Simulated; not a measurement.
HfSi, first-principles data

HfSi:
```xyz
8
Lattice="6.8624 0.0000 0.0000 0.0000 3.7747 0.0000 0.0000 0.0000 5.2258" Properties=species:S:1:pos:R:3 pbc="T T T"
Hf     4.6353     0.9437     1.9542
Hf     2.2271     2.8310     3.2716
Hf     5.6583     2.8310     4.5671
Hf     1.2041     0.9437     0.6587
Si     3.7263     0.9437     4.4992
Si     3.1361     2.8310     0.7266
Si     6.5673     2.8310     1.8863
Si     0.2951     0.9437     3.3395
```

Space group Pnma (No. 62); conventional cell a = 6.862 Å, b = 3.775 Å, c = 5.226 Å, α = β = γ = 90.00°.

Method: r²SCAN in a plane-wave PAW code. Structure relaxed to zero pressure with the same functional. Other levels are named where they apply.

**Cell and energy**

```
Property                                                      Result
-----------------------------------------------------  -------------
Volume per atom                                             16.92 Å³
Density                                                  10.14 g/cm³
Formation energy from the elements (no fitted shifts)  -857 meV/atom
```

**Electronic structure**

```
Quantity                                                                     Value
------------------------------------  --------------------------------------------
Electronic character                                             metallic (no gap)
Density of states at the Fermi level  0.16 states/eV per atom (mean over ±0.08 eV)
Gap with spin–orbit coupling                                       none (metallic)
```

**Mechanics**

```
Property                             Result
----------------------------------  -------
Bulk modulus (Birch–Murnaghan fit)  158 GPa
Pressure derivative B′                  4.1
```

**Charges**

```
Property                     Result
-------------  --------------------
Bader charges  Hf +1.37, Si -1.37 e
```

Measured values beside these (the calculation is for a static lattice, so differences also hold thermal and zero-point effects unless the basis says static lattice):

| quantity | measured | r²SCAN | basis and source |
|---|---|---|---|
| ΔH_f (eV/atom) | -0.73 | -0.86 | room temperature; 298 K; as given in Amanda Wang, Ryan Kingsbury, Matthew McDermott et al., Scientific Reports (2021), doi:10.1038/s41598-021-94550-5 |

The workflow started from a Materials Project entry (that database holds measured and hypothetical structures alike); the Crystallography Open Database files this formula in space group No. 62, but the cells were not matched. Whether it is the stable phase at ambient conditions was not checked. The r²SCAN relaxation kept the symmetry of its start; its stability against distortions is not shown here. The run is not spin-polarised. The references are the lowest solids computed at this level, not always the standard phases. Scalar-relativistic: spin–orbit coupling is off unless named, which matters more the heavier the elements.

Potentials: the later of the program's two PAW sets.
